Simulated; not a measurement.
In the unnamed program at the PBE+D3(BJ) level (PAW), Bi₂Se₃ in the trigonal phase (R-3m; Bi on 6c, Se on 3a, Se on 6c) relaxes to a = 4.145 Å, c = 28.435 Å. Bi has 6 nearest neighbours from 2.86 Å (octahedral); Se on 3a has 6 nearest neighbours from 3.07 Å (octahedral); Se on 6c has 3 nearest neighbours from 2.86 Å (trigonal pyramidal). Its formation energy from the elements is -0.40 eV/atom, with no fitted shifts.

It is gapped at this level: 0.16 eV (direct). The valence maximum lies at Γ and the conduction minimum at Γ. The electron mass is 0.093 mₑ (isotropic). The hole mass is 0.090, 0.13, 0.13 mₑ (principal values).

An equation-of-state fit gives a bulk modulus of 341 kbar.

Measured, for comparison: gap (eV) 0.30 [temperature not stated; as given in Sudong Park, Byungki Ryu, Journal of the Korean Physical Society (2016), arXiv:1610.06451] against 0.16 (no spin–orbit coupling); a (Å) 4.143 [temperature not stated; as given in Xin Luo, Michael B. Sullivan, Su Ying Quek, Physical Review B (2012), arXiv:1308.1523] against 4.145; c (Å) 28.636 [temperature not stated; as given in Xin Luo, Michael B. Sullivan, Su Ying Quek, Physical Review B (2012), arXiv:1308.1523] against 28.435. The calculation is for a static lattice.

The PBE+D3(BJ) relaxation kept the symmetry of its start. The references are the lowest solids computed at this level, not always the standard phases. Scalar-relativistic: spin–orbit coupling is off unless named, which matters more the heavier the elements.

Potentials: the later of the program's two PAW sets.
